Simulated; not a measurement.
Equilibrium lattice constant a of some bcc solids

Method: r²SCAN-D4 (plane waves, PAW). Some of the runs warned that an interatomic distance lies near a switch of the D4 dispersion term, which can move the lattice constant. References are measured values corrected to a static lattice or taken at low temperature (these still hold zero-point motion). The table is a random draw of 10 from 13 solids with such references.

Values in Å.

| solid | reference | r²SCAN-D4 | error (%) |
|---|---|---|---|
| antiferromagnetic bcc Cr | 2.877 | 2.947 | +2.43 |
| bcc Nb | 3.294 | 3.299 | +0.15 |
| bcc Rb | 5.576 | 5.721 | +2.60 |
| bcc Mo | 3.141 | 3.144 | +0.10 |
| bcc W | 3.16 | 3.163 | +0.09 |
| bcc Ba | 4.995 | 5.051 | +1.12 |
| bcc Fe | 2.853 | 2.859 | +0.21 |
| bcc Cs | 6.039 | 6.249 | +3.48 |
| bcc Ta | 3.299 | 3.301 | +0.06 |
| bcc V | 3.021 | 2.976 | -1.49 |

Over these 10 solids the mean error is +0.88 %, the mean absolute error 1.17 % (median 0.67 %), and the worst case bcc Cs at +3.48 %; the value is too high in 9 of 10 cases. Over all 13 the mean error is +0.92 % and the mean absolute error 1.15 % (median 0.73 %).

All these references are brought to a static lattice.

Spin–orbit coupling is left out, also for the solids with elements from indium on (bcc W, bcc Ba, bcc Cs, bcc Ta); its size isn't shown.

Differences are worked out from the printed values.

Caveats: the commensurate order stands in for chromium's spin-density wave, and the size of the moments varies much between levels (antiferromagnetic bcc Cr). The program's density-functional and Hartree–Fock values are scalar-relativistic unless marked +SOC, with PAW data made under PBE.

The program's runs of these crystals have no spin polarisation, but for antiferromagnetic bcc Cr, bcc Fe. A magnetic state wasn't tried for bcc V with meta-GGA or hybrid levels, which favour moments.

Density-functional runs with spin start from opposed moments for antiferromagnetic bcc Cr, parallel moments for bcc Fe.

Not in this set, of the bcc solids with a reference value in our tables and a result at some level: 3 for a high-temperature or high-pressure phase (bcc Ti, bcc Tl, bcc Zr). These can be a level's worst cases. Values held back for tests aren't counted. Layered and molecular crystals are counted apart. The metals Ce to Yb are counted apart.

References as tabulated in Mejia-Rodriguez and Trickey (2018), arXiv:1807.09216; Csonka et al. (2009), arXiv:0903.4037; Levämäki et al. (2014), arXiv:1402.3671.
